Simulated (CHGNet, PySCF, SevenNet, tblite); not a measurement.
# Ladder of methods for the cohesive energy of zinc-blende AlSb

Reference value: 3.31 eV/atom (measured, zero-point energy (9/8 kB θD) added and atomic spin-orbit splittings removed, spin-orbit-averaged atoms; as tabulated in Paulus et al. (1996), arXiv:cond-mat/9605064).

```tsv
level (code)	value (eV/atom)	cell (Å³/atom)	error (eV/atom)
GFN1-xTB (tblite)	6.31	26.01	+3.00
CHGNet 0.3.0	3.30	29.91	-0.01
SevenNet-0	3.08	30.23	-0.23
SevenNet-l3i5	3.12	30.33	-0.19
PBE (PySCF)	3.10 ± 0.05	30.43	-0.21
```

A ± on a computed value is a rough bar: the spread of its extrapolation, a floor set from checks against published values, or a statistical error. Density-functional levels without +SOC have no spin–orbit coupling, which shifts binding energies of heavy elements. GFN1-xTB: the free atoms are run in the same model without spin. GFN1-xTB: the method was fitted mainly to molecules. GFN1-xTB: the run uses a supercell at the zone centre in place of a k mesh. CHGNet 0.3.0, SevenNet-0, SevenNet-l3i5: free atoms can lie outside what these potentials were trained on. CHGNet 0.3.0: the energies of CHGNet 0.3.0 can hold anion corrections fitted to measured formation enthalpies. Each level is taken at its own relaxed cell.

Machine-learned potentials (CHGNet 0.3.0, SevenNet-0, SevenNet-l3i5) are trained on DFT data: a solid inside that data is no test of them.

Differences are worked out from the printed values.
